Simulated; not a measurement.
According to r²SCAN (plane waves, PAW), SnO2 in the rutile structure (P4_2/mnm) relaxes to a = 4.760 Å, c = 3.201 Å. Sn has 6 nearest neighbours from 2.06 Å (octahedral); O has 3 nearest neighbours from 2.06 Å (trigonal planar). Its formation energy from the elements is -1.84 eV/atom, with no fitted shifts.

The Kohn–Sham gap is 1.77 eV (direct). The valence maximum lies at Γ and the conduction minimum at Γ. HSE06 on the same cell gives 2.84 eV. Gap from r²SCAN with spin–orbit coupling: 1.77 eV. Electrons at the band edge weigh 0.19, 0.23, 0.23 mₑ (principal values). The hole mass is 1.3, 1.3, 1.7 mₑ (principal values).

The bulk modulus is 201 GPa. The relaxed-ion elastic constants in GPa are C11 = 254, C12 = 175, C13 = 152, C33 = 438, C44 = 99.5, C66 = 205. The elastic constants imply a Debye temperature near 547 K. Perturbation theory gives ε∞ = 4.00 (xx = yy), 4.35 (zz). Letting the ions move raises it to ε0 = 11.9 (xx = yy), 9.58 (zz). Born charges are Sn +4.27, O -2.14 e. Without the LO–TO term the highest mode at Γ lies at 764 cm^-1. Bader charges are Sn +2.62, O -1.31 e.

Measured, for comparison: a (Å) 4.737 [room temperature; as given in Zenji Hiroi, Progress in Solid State Chemistry (2015), arXiv:1503.02262] against 4.760; c (Å) 3.186 [room temperature; as given in Zenji Hiroi, Progress in Solid State Chemistry (2015), arXiv:1503.02262] against 3.201; ε∞ 4.06 [temperature not stated; as given in Jiangang He, Cesare Franchini, Journal of Physics Condensed Matter (2017), arXiv:1706.08159] against 4.12. The calculation is for a static lattice.

Symmetry was held in the r²SCAN relaxation. The references are the lowest solids computed at this level, not always the standard phases (solids in place of the gases). Spin–orbit coupling is left out wherever it is not named.

Potentials: the later of the program's two PAW sets.
